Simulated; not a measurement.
**H₂O (singlet): correlated methods under varied settings at distance O1–H2 = 2.626 Å**

Aim: run H₂O (singlet) at one geometry under a spread of methods and options, and see what each costs and gives.

Computed with an electronic-structure code, Gaussian basis. Level: the settings change from run to run.

21 further runs of the same task are left out: 12 that didn't finish, 9 set aside as unsound or not needed.

**1. The geometry**

The geometry derives from a PBE0/def2-TZVP stationary point (not a proven minimum). One bond is set to the value named and the two fragments are kept rigid.

3 atoms, charge 0, spin multiplicity 1.

Atoms are counted from 1 here; the program's logs count them from 0.

Bond lengths: O1–H3 0.960 Å.

**2. CISD/6-31G**

File in.yaml:

```yaml
crystal:
  periodic: [false, false, false]
  atoms:
    - {symbol: O, position_ang: [0.000000, -0.122039, 0.074000]}
    - {symbol: H, position_ang: [0.000000, 1.475483, -2.010178]}
    - {symbol: H, position_ang: [0.000000, 0.461689, 0.835550]}
basis:
  gaussian: {orbitals: 6-31G}
correlation: {active_space: {ras: {orbitals: [4, 0, 8], electrons: 8, max_holes: 2, max_particles: 2}, fixed_orbitals: true}}
output: {forces: true}
```

Started as:

```console
> dft run in.yaml --threads 1 --pin off --events-out ev --progress --plain --max-ram 2393MiB
```

Standard output:

```text
Functional definition: HF
  name "HF"
  cite "Fock, Z. Phys. 61, 126 (1930) doi:10.1007/BF01340294"
  parent pbe
  exchange = exact_x
  correlation = 0
142 factors; integrals over basis functions are off by at most 3.3e-4 eV
mean field evaluation 1: about -2051.9225 eV, gradient 4.6e1 eV
mean field evaluation 2: about -2051.9227 eV, gradient 4.6e1 eV
mean field evaluation 4: about -2059.0838 eV, gradient 4.5e0 eV
mean field evaluation 8: about -2059.3040 eV, gradient 8.0e-2 eV
mean field evaluation 16: about -2059.3024 eV, gradient 1.5e-6 eV
mean field -2059.30238148 eV, -75.6779666740 hartree, gradient 1.5e-6 eV, S^2 0.000000; 0 other end points of the search recorded, 0 dependent functions left out
reference -2059.30238148 eV, -75.6779666740 hartree; 5, 5 occupied and 8, 8 virtual orbitals, 142 factors
state -2065.96199314 eV, -75.9227028885 hartree
the calculation of the forces begins
Total energy: -2065.96199314 eV, -75.9227028885 hartree
Atom 0 at     0.000000    -0.122039     0.074000 Å, force    -0.000000    -0.472912    -1.461950 eV/Å
Atom 1 at     0.000000     1.475483    -2.010178 Å, force     0.000000    -0.407104     0.656219 eV/Å
Atom 2 at     0.000000     0.461689     0.835550 Å, force     0.000000     0.880016     0.805731 eV/Å
Dipole moment:     0.000000     0.272097     0.338405 e Å
```

It took 0.12 s on 1 thread of Arm Neoverse V2, shared host.

From the report: 797 determinants.

**3. BCCD on RHF/cc-pVTZ-DK**

File in.yaml:

```yaml
crystal:
  periodic: [false, false, false]
  atoms:
    - {symbol: O, position_ang: [0.000000, -0.122039, 0.074000]}
    - {symbol: H, position_ang: [0.000000, 1.475483, -2.010178]}
    - {symbol: H, position_ang: [0.000000, 0.461689, 0.835550]}
basis:
  gaussian: {orbitals: cc-pVTZ-DK}
magnetization: {spin_polarized: false}
hamiltonian: {pseudopotentials: {relativity: none}}
correlation: {method: bccd, electrons: valence}
```

Same command.

Standard output:

```text
Functional definition: HF
  name "HF"
  cite "Fock, Z. Phys. 61, 126 (1930) doi:10.1007/BF01340294"
  parent pbe
  exchange = exact_x
  correlation = 0
328 factors; integrals over basis functions are off by at most 1.5e-3 eV
mean field evaluation 1: about -2053.4819 eV, gradient 4.8e1 eV
mean field evaluation 2: about -2053.4820 eV, gradient 4.8e1 eV
mean field evaluation 4: about -2060.5033 eV, gradient 5.5e0 eV
mean field evaluation 8: about -2060.8694 eV, gradient 1.3e-1 eV
mean field evaluation 16: about -2053.4816 eV, gradient 4.8e1 eV
mean field evaluation 32: about -2058.3875 eV, gradient 1.2e1 eV
mean field evaluation 64: about -2055.2137 eV, gradient 8.2e0 eV
mean field evaluation 96: about -2060.8125 eV, gradient 4.7e0 eV
mean field -2060.86323930 eV, -75.7353271411 hartree, gradient 2.3e-6 eV, S^2 0.000000; 2 other end points of the search recorded, 0 dependent functions left out; unrestricted orbitals would lower it
mean field evaluation 128: about -2065.7540 eV, gradient 6.5e-2 eV
determinant -2060.86323930 eV, -75.7353271411 hartree, with singles and doubles -2071.08628511 eV, -76.1110171449 hartree
determinant -2057.85380782 eV, -75.6247325741 hartree, with singles and doubles -2068.74905120 eV, -76.0251253833 hartree
mean field evaluation 160: about -2064.5535 eV, gradient 7.7e0 eV
mean field evaluation 192: about -2065.6023 eV, gradient 6.7e0 eV
mean field evaluation 224: about -2065.7526 eV, gradient 2.2e-1 eV
mean field evaluation 256: about -2065.7031 eV, gradient 4.6e-2 eV
unrestricted determinant -2065.75401351 eV, -75.9150597781 hartree, S^2 0.9945
1 core orbitals not correlated: weight in the atoms' cores, before any rotation towards them, 1.000 or more for the frozen orbitals, at most 0.000 for the correlated occupied ones
reference -2060.86323930 eV, -75.7353271411 hartree; 4, 4 occupied and 53, 53 virtual orbitals, 328 factors
second order -9.39063400 eV of doubles, -0.00000000 eV of singles
cycle   1  -8.25765445 eV  change    -1.2e0 eV  update   1.2e-1
cycle   2  -8.84868809 eV  change   -5.9e-1 eV  update   9.2e-2
cycle   3  -9.18559325 eV  change   -3.4e-1 eV  update   7.1e-2
cycle   4  -9.43086399 eV  change   -2.5e-1 eV  update   5.6e-2
cycle   5  -10.14568966 eV  change   -7.1e-1 eV  update   4.3e-2
cycle   6  -10.14827715 eV  change   -2.6e-3 eV  update   6.4e-3
cycle   7  -10.11395401 eV  change    3.4e-2 eV  update   3.9e-3
cycle   8  -10.15528069 eV  change   -4.1e-2 eV  update   3.3e-3
cycle   9  -10.15285599 eV  change    2.4e-3 eV  update   1.8e-3
cycle  10  -10.14065576 eV  change    1.2e-2 eV  update   1.1e-3
cycle  11  -10.14299095 eV  change   -2.3e-3 eV  update   3.9e-4
cycle  12  -10.14436981 eV  change   -1.4e-3 eV  update   1.2e-4
cycle  13  -10.14382648 eV  change    5.4e-4 eV  update   4.4e-5
cycle  14  -10.14384638 eV  change   -2.0e-5 eV  update   1.2e-5
cycle  15  -10.14384647 eV  change   -9.0e-8 eV  update   3.3e-6
cycle  16  -10.14384125 eV  change    5.2e-6 eV  update   1.3e-6
cycle  17  -10.14384234 eV  change   -1.1e-6 eV  update   4.9e-7
WARN: the results are in doubt because among natural orbitals full CI differs from the method by -0.154 eV
WARN: the results are in doubt because the basis set is contracted for relativity, which is off
Total energy: -2071.00708164 eV, -76.1081064712 hartree
In doubt: the basis set is contracted for relativity, which is off
In doubt: among natural orbitals full CI differs from the method by -0.154 eV
```

It took 2.2 s on 1 thread of Arm Neoverse V2, shared host.

From the report: correlation -10.1438 eV; largest double amplitude 0.63. The program marks this result as in doubt; its last lines say why.

**4. FCI states/STO-3G**

File in.yaml:

```yaml
crystal:
  periodic: [false, false, false]
  atoms:
    - {symbol: O, position_ang: [0.000000, -0.122039, 0.074000]}
    - {symbol: H, position_ang: [0.000000, 1.475483, -2.010178]}
    - {symbol: H, position_ang: [0.000000, 0.461689, 0.835550]}
basis:
  gaussian: {orbitals: STO-3G}
correlation: {active_space: {window: {electrons: 8, orbitals: 6}, states: [{multiplicity: 1, weights: [1, 1, 1, 1, 1]}, {multiplicity: 3, weights: [1]}], fixed_orbitals: true}}
```

The command is unchanged.

Standard output:

```text
Functional definition: HF
  name "HF"
  cite "Fock, Z. Phys. 61, 126 (1930) doi:10.1007/BF01340294"
  parent pbe
  exchange = exact_x
  correlation = 0
92 factors; integrals over basis functions are off by at most 4.3e-8 eV
mean field evaluation 1: about -2018.8581 eV, gradient 2.9e1 eV
mean field evaluation 2: about -2018.8720 eV, gradient 2.9e1 eV
mean field evaluation 4: about -2028.4762 eV, gradient 7.9e0 eV
mean field evaluation 8: about -2028.7826 eV, gradient 7.2e-2 eV
mean field evaluation 16: about -2028.7609 eV, gradient 3.5e-1 eV
mean field evaluation 32: about -2027.0608 eV, gradient 8.4e0 eV
mean field -2028.78268284 eV, -74.5563884359 hartree, gradient 1.1e-6 eV, S^2 0.000000; 5 other end points of the search recorded, 0 dependent functions left out
reference -2028.78268284 eV, -74.5563884359 hartree; 5, 5 occupied and 2, 2 virtual orbitals, 92 factors
state -2036.86975179 eV, -74.8535827384 hartree
state -2036.80986800 eV, -74.8513820497 hartree
state -2030.74852252 eV, -74.6286317118 hartree
state -2023.95375479 eV, -74.3789286034 hartree
state -2022.67955867 eV, -74.3321027597 hartree
state -2036.81972082 eV, -74.8517441341 hartree
Total energy: -2031.31352943 eV, -74.6493953329 hartree
```

Wall time 0.06 s (1 thread of Arm Neoverse V2, shared host).

**5. CCSDT(Q) on RHF/6-31G**

File in.yaml:

```yaml
crystal:
  periodic: [false, false, false]
  atoms:
    - {symbol: O, position_ang: [0.000000, -0.122039, 0.074000]}
    - {symbol: H, position_ang: [0.000000, 1.475483, -2.010178]}
    - {symbol: H, position_ang: [0.000000, 0.461689, 0.835550]}
basis:
  gaussian: {orbitals: 6-31G, point_charges: [{charge: 0.50, position_ang: [3.702, 0.513, 0.726]}]}
magnetization: {spin_polarized: false}
correlation: {method: ccsdt_q, electrons: all}
```

The command is unchanged.

Standard output:

```text
Functional definition: HF
  name "HF"
  cite "Fock, Z. Phys. 61, 126 (1930) doi:10.1007/BF01340294"
  parent pbe
  exchange = exact_x
  correlation = 0
215 factors; integrals over basis functions are off by at most 2.2e-8 eV
mean field evaluation 1: about -2052.2155 eV, gradient 4.6e1 eV
mean field evaluation 2: about -2052.2156 eV, gradient 4.6e1 eV
mean field evaluation 4: about -2059.0482 eV, gradient 5.1e0 eV
mean field evaluation 8: about -2059.3551 eV, gradient 1.6e-1 eV
mean field evaluation 16: about -2052.2140 eV, gradient 4.6e1 eV
mean field evaluation 32: about -2054.2064 eV, gradient 3.2e1 eV
mean field evaluation 64: about -2052.0048 eV, gradient 1.3e-2 eV
mean field evaluation 96: about -2052.0039 eV, gradient 5.7e-1 eV
mean field -2059.35367308 eV, -75.6798516057 hartree, gradient 1.7e-6 eV, S^2 0.000000; 2 other end points of the search recorded, 0 dependent functions left out; unrestricted orbitals would lower it
determinant -2059.35367308 eV, -75.6798516057 hartree, with singles and doubles -2066.00017735 eV, -75.9241061324 hartree
determinant -2056.44255528 eV, -75.5728699997 hartree, with singles and doubles -2064.32098346 eV, -75.8623968951 hartree
mean field evaluation 128: about -2059.3537 eV, gradient 5.3e-4 eV
mean field evaluation 160: about -2059.1832 eV, gradient 6.3e0 eV
mean field evaluation 192: about -2064.2743 eV, gradient 1.6e0 eV
unrestricted determinant -2064.29858456 eV, -75.8615737507 hartree, S^2 0.9917
reference -2059.35367308 eV, -75.6798516057 hartree; 5, 5 occupied and 8, 8 virtual orbitals, 215 factors
second order -6.29650022 eV of doubles, -0.00000000 eV of singles
cycle   1  -5.08252308 eV  change    -1.0e0 eV  update   1.3e-1
cycle   2  -5.71982514 eV  change   -6.4e-1 eV  update   1.1e-1
cycle   3  -6.17312065 eV  change   -4.5e-1 eV  update   8.8e-2
cycle   4  -6.51816510 eV  change   -3.5e-1 eV  update   7.3e-2
cycle   5  -6.78634747 eV  change   -2.7e-1 eV  update   6.0e-2
cycle   6  -7.83014088 eV  change    -1.0e0 eV  update   4.8e-2
cycle   7  -7.68317787 eV  change    1.5e-1 eV  update   1.1e-2
cycle   8  -7.60106219 eV  change    8.2e-2 eV  update   4.7e-3
cycle   9  -7.66825084 eV  change   -6.7e-2 eV  update   8.1e-3
cycle  10  -7.74418551 eV  change   -7.6e-2 eV  update   3.4e-3
cycle  11  -7.70417733 eV  change    4.0e-2 eV  update   3.5e-3
cycle  12  -7.70083238 eV  change    3.3e-3 eV  update   3.9e-4
cycle  13  -7.70365821 eV  change   -2.8e-3 eV  update   2.9e-4
cycle  14  -7.70378689 eV  change   -1.3e-4 eV  update   9.7e-5
cycle  15  -7.70388508 eV  change   -9.8e-5 eV  update   4.8e-5
cycle  16  -7.70379628 eV  change    8.9e-5 eV  update   4.1e-5
cycle  17  -7.70382996 eV  change   -3.4e-5 eV  update   3.9e-5
cycle  18  -7.70380570 eV  change    2.4e-5 eV  update   3.8e-5
cycle  19  -7.70379123 eV  change    1.4e-5 eV  update   3.7e-5
cycle  20  -7.70380427 eV  change   -1.3e-5 eV  update   3.5e-5
cycle  21  -7.70378872 eV  change    1.6e-5 eV  update   3.3e-5
cycle  22  -7.70377755 eV  change    1.1e-5 eV  update   2.7e-5
cycle  23  -7.70380173 eV  change   -2.4e-5 eV  update   1.1e-5
cycle  24  -7.70381601 eV  change   -1.4e-5 eV  update   5.5e-6
cycle  25  -7.70381465 eV  change    1.4e-6 eV  update   3.5e-6
cycle  26  -7.70381381 eV  change    8.4e-7 eV  update   1.0e-6
cycle  27  -7.70381226 eV  change    1.5e-6 eV  update   4.5e-7
cycle  28  -7.70381142 eV  change    8.5e-7 eV  update   2.7e-7
perturbative correction -0.04099688 eV, -0.0015066074 hartree
WARN: these amplitudes may be one of several solutions (largest doubles amplitude 0.78, level shift 10.40 eV)
Total energy: -2067.09848138 eV, -75.9644680609 hartree
```

It took 0.45 s on 1 thread of Arm Neoverse V2, shared host.

From the report: correlation -7.7448 eV; T1 0.049; largest double amplitude 0.78. The report flags that the cluster equations may have other roots.

**6. CASCI(4,4)/cc-pVDZ**

File in.yaml:

```yaml
crystal:
  periodic: [false, false, false]
  atoms:
    - {symbol: O, position_ang: [0.000000, -0.122039, 0.074000]}
    - {symbol: H, position_ang: [0.000000, 1.475483, -2.010178]}
    - {symbol: H, position_ang: [0.000000, 0.461689, 0.835550]}
basis:
  gaussian: {orbitals: cc-pVDZ}
correlation: {active_space: {window: {electrons: 4, orbitals: 4}, fixed_orbitals: true}}
output: {forces: true}
```

The command is unchanged.

Standard output:

```text
Functional definition: HF
  name "HF"
  cite "Fock, Z. Phys. 61, 126 (1930) doi:10.1007/BF01340294"
  parent pbe
  exchange = exact_x
  correlation = 0
220 factors; integrals over basis functions are off by at most 5.9e-4 eV
mean field evaluation 1: about -2052.6660 eV, gradient 4.6e1 eV
mean field evaluation 2: about -2052.6663 eV, gradient 4.6e1 eV
mean field evaluation 4: about -2059.9770 eV, gradient 5.9e0 eV
mean field evaluation 8: about -2060.1782 eV, gradient 2.7e-1 eV
mean field evaluation 16: about -2057.1400 eV, gradient 4.5e-2 eV
mean field -2060.17744208 eV, -75.7101245580 hartree, gradient 2.3e-6 eV, S^2 0.000000; 2 other end points of the search recorded, 0 dependent functions left out
reference -2060.17744208 eV, -75.7101245580 hartree; 5, 5 occupied and 19, 19 virtual orbitals, 220 factors
state -2064.62994094 eV, -75.8737508733 hartree
the calculation of the forces begins
mean field evaluation 32: about -2060.1775 eV, gradient 2.6e-2 eV
Total energy: -2064.62994094 eV, -75.8737508733 hartree
Atom 0 at     0.000000    -0.122039     0.074000 Å, force     0.000000     0.062097     0.011695 eV/Å
Atom 1 at     0.000000     1.475483    -2.010178 Å, force    -0.000000    -0.081917     0.190029 eV/Å
Atom 2 at     0.000000     0.461689     0.835550 Å, force    -0.000000     0.019820    -0.201724 eV/Å
Dipole moment:    -0.000000     0.243368     0.272051 e Å
```

It took 0.09 s on 1 thread of Arm Neoverse V2, shared host.

From the report: 18 determinants; active occupations 2.00, 1.26, 0.74, 0.00.

**7. CCSD on RHF/cc-pVTZ**

in.yaml, as its differences from that of step 6:

```diff
@@ -7,4 +7,4 @@
 basis:
-  gaussian: {orbitals: cc-pVDZ}
-correlation: {active_space: {window: {electrons: 4, orbitals: 4}, fixed_orbitals: true}}
-output: {forces: true}
+  gaussian: {orbitals: cc-pVTZ}
+magnetization: {spin_polarized: false}
+correlation: {method: ccsd, electrons: valence}
```

Same command.

Standard output:

```text
Functional definition: HF
  name "HF"
  cite "Fock, Z. Phys. 61, 126 (1930) doi:10.1007/BF01340294"
  parent pbe
  exchange = exact_x
  correlation = 0
328 factors; integrals over basis functions are off by at most 1.5e-3 eV
mean field evaluation 1: about -2053.6086 eV, gradient 4.8e1 eV
mean field evaluation 2: about -2053.6087 eV, gradient 4.8e1 eV
mean field evaluation 4: about -2060.6269 eV, gradient 5.5e0 eV
mean field evaluation 8: about -2060.9938 eV, gradient 1.3e-1 eV
mean field evaluation 16: about -2053.6083 eV, gradient 4.8e1 eV
mean field evaluation 32: about -2058.5127 eV, gradient 1.2e1 eV
mean field evaluation 64: about -2055.3355 eV, gradient 8.2e0 eV
mean field evaluation 96: about -2060.9366 eV, gradient 4.7e0 eV
mean field -2060.98770404 eV, -75.7399011357 hartree, gradient 2.3e-6 eV, S^2 0.000000; 2 other end points of the search recorded, 0 dependent functions left out; unrestricted orbitals would lower it
mean field evaluation 128: about -2065.8779 eV, gradient 1.9e-2 eV
determinant -2060.98770404 eV, -75.7399011357 hartree, with singles and doubles -2071.21156278 eV, -76.1156210145 hartree
determinant -2057.97852234 eV, -75.6293157480 hartree, with singles and doubles -2068.87364077 eV, -76.0297039653 hartree
mean field evaluation 160: about -2064.6676 eV, gradient 7.8e0 eV
mean field evaluation 192: about -2065.7261 eV, gradient 6.7e0 eV
mean field evaluation 224: about -2065.8764 eV, gradient 2.2e-1 eV
mean field evaluation 256: about -2065.8269 eV, gradient 4.6e-2 eV
unrestricted determinant -2065.87785687 eV, -75.9196109376 hartree, S^2 0.9945
1 core orbitals not correlated: weight in the atoms' cores, before any rotation towards them, 1.000 or more for the frozen orbitals, at most 0.000 for the correlated occupied ones
reference -2060.98770404 eV, -75.7399011357 hartree; 4, 4 occupied and 53, 53 virtual orbitals, 328 factors
second order -9.39240708 eV of doubles, -0.00000000 eV of singles
cycle   1  -8.20622306 eV  change    -1.2e0 eV  update   1.2e-1
cycle   2  -8.79413149 eV  change   -5.9e-1 eV  update   9.1e-2
cycle   3  -9.14311776 eV  change   -3.5e-1 eV  update   7.2e-2
cycle   4  -9.39451427 eV  change   -2.5e-1 eV  update   5.7e-2
cycle   5  -10.22386402 eV  change   -8.3e-1 eV  update   4.4e-2
cycle   6  -10.09039124 eV  change    1.3e-1 eV  update   6.6e-3
cycle   7  -10.11879786 eV  change   -2.8e-2 eV  update   5.6e-3
cycle   8  -10.18042092 eV  change   -6.2e-2 eV  update   3.3e-3
cycle   9  -10.16007082 eV  change    2.0e-2 eV  update   2.2e-3
cycle  10  -10.14758678 eV  change    1.2e-2 eV  update   7.4e-4
cycle  11  -10.15622101 eV  change   -8.6e-3 eV  update   5.5e-4
cycle  12  -10.15564822 eV  change    5.7e-4 eV  update   7.5e-5
cycle  13  -10.15565688 eV  change   -8.7e-6 eV  update   2.1e-5
cycle  14  -10.15557530 eV  change    8.2e-5 eV  update   9.3e-6
cycle  15  -10.15557065 eV  change    4.7e-6 eV  update   2.4e-6
cycle  16  -10.15557065 eV  change   -1.5e-9 eV  update   9.7e-7
WARN: the results are in doubt because among natural orbitals full CI differs from the method by -0.161 eV
Total energy: -2071.14327469 eV, -76.1131114734 hartree
In doubt: among natural orbitals full CI differs from the method by -0.161 eV
```

Wall time 1.8 s (1 thread of Arm Neoverse V2, shared host).

From the report: correlation -10.1556 eV; T1 0.044; largest double amplitude 0.64. Mind the lines of doubt at the end of the log.

**8. BCCD on RHF/cc-pVTZ**

in.yaml, as its differences from that of step 7:

```diff
@@ -9,2 +9,3 @@
 magnetization: {spin_polarized: false}
-correlation: {method: ccsd, electrons: valence}
+correlation: {method: bccd, electrons: all}
+output: {forces: true}
```

Launched as before.

Standard output:

```text
Functional definition: HF
  name "HF"
  cite "Fock, Z. Phys. 61, 126 (1930) doi:10.1007/BF01340294"
  parent pbe
  exchange = exact_x
  correlation = 0
328 factors; integrals over basis functions are off by at most 1.5e-3 eV
mean field evaluation 1: about -2053.6086 eV, gradient 4.8e1 eV
mean field evaluation 2: about -2053.6087 eV, gradient 4.8e1 eV
mean field evaluation 4: about -2060.6269 eV, gradient 5.5e0 eV
mean field evaluation 8: about -2060.9938 eV, gradient 1.3e-1 eV
mean field evaluation 16: about -2053.6083 eV, gradient 4.8e1 eV
mean field evaluation 32: about -2058.5127 eV, gradient 1.2e1 eV
mean field evaluation 64: about -2055.3355 eV, gradient 8.2e0 eV
mean field evaluation 96: about -2060.9366 eV, gradient 4.7e0 eV
mean field -2060.98770404 eV, -75.7399011357 hartree, gradient 2.3e-6 eV, S^2 0.000000; 2 other end points of the search recorded, 0 dependent functions left out; unrestricted orbitals would lower it
mean field evaluation 128: about -2065.8779 eV, gradient 1.9e-2 eV
determinant -2060.98770404 eV, -75.7399011357 hartree, with singles and doubles -2071.53238728 eV, -76.1274110975 hartree
determinant -2057.97852234 eV, -75.6293157480 hartree, with singles and doubles -2069.19958580 eV, -76.0416822243 hartree
mean field evaluation 160: about -2064.6676 eV, gradient 7.8e0 eV
mean field evaluation 192: about -2065.7261 eV, gradient 6.7e0 eV
mean field evaluation 224: about -2065.8764 eV, gradient 2.2e-1 eV
mean field evaluation 256: about -2065.8269 eV, gradient 4.6e-2 eV
unrestricted determinant -2065.87785687 eV, -75.9196109376 hartree, S^2 0.9945
reference -2060.98770404 eV, -75.7399011357 hartree; 5, 5 occupied and 53, 53 virtual orbitals, 328 factors
second order -9.72979145 eV of doubles, -0.00000000 eV of singles
cycle   1  -8.59052113 eV  change    -1.2e0 eV  update   1.2e-1
cycle   2  -9.18139790 eV  change   -5.9e-1 eV  update   9.1e-2
cycle   3  -9.51608552 eV  change   -3.3e-1 eV  update   7.1e-2
cycle   4  -9.76017257 eV  change   -2.4e-1 eV  update   5.5e-2
cycle   5  -10.46232691 eV  change   -7.0e-1 eV  update   4.3e-2
cycle   6  -10.47253626 eV  change   -1.0e-2 eV  update   6.6e-3
cycle   7  -10.43628914 eV  change    3.6e-2 eV  update   3.9e-3
cycle   8  -10.47638044 eV  change   -4.0e-2 eV  update   3.4e-3
cycle   9  -10.47618613 eV  change    1.9e-4 eV  update   1.8e-3
cycle  10  -10.46349929 eV  change    1.3e-2 eV  update   1.2e-3
cycle  11  -10.46622332 eV  change   -2.7e-3 eV  update   3.9e-4
cycle  12  -10.46723403 eV  change   -1.0e-3 eV  update   1.0e-4
cycle  13  -10.46680388 eV  change    4.3e-4 eV  update   3.8e-5
cycle  14  -10.46683024 eV  change   -2.6e-5 eV  update   1.1e-5
cycle  15  -10.46683242 eV  change   -2.2e-6 eV  update   3.3e-6
cycle  16  -10.46682159 eV  change    1.1e-5 eV  update   1.4e-6
cycle  17  -10.46682215 eV  change   -5.6e-7 eV  update   4.2e-7
cycle  18  -10.46681953 eV  change    2.6e-6 eV  update   4.3e-7
cycle  19  -10.46681640 eV  change    3.1e-6 eV  update   2.6e-7
WARN: the results are in doubt because among natural orbitals full CI differs from the method by -0.155 eV
the calculation of the forces begins
Total energy: -2071.45452044 eV, -76.1245495439 hartree
Atom 0 at     0.000000    -0.122039     0.074000 Å, force    -0.000000    -0.005663    -0.725747 eV/Å
Atom 1 at     0.000000     1.475483    -2.010178 Å, force    -0.000000    -0.337725     0.534380 eV/Å
Atom 2 at     0.000000     0.461689     0.835550 Å, force     0.000000     0.343388     0.191368 eV/Å
Dipole moment:    -0.000000     0.247952     0.219765 e Å
In doubt: among natural orbitals full CI differs from the method by -0.155 eV
```

Run time: 4.3 s. Hardware: 1 thread of Arm Neoverse V2, shared host.

From the report: correlation -10.4668 eV; largest double amplitude 0.63. Mind the lines of doubt at the end of the log.

[end of part 1 of 2]
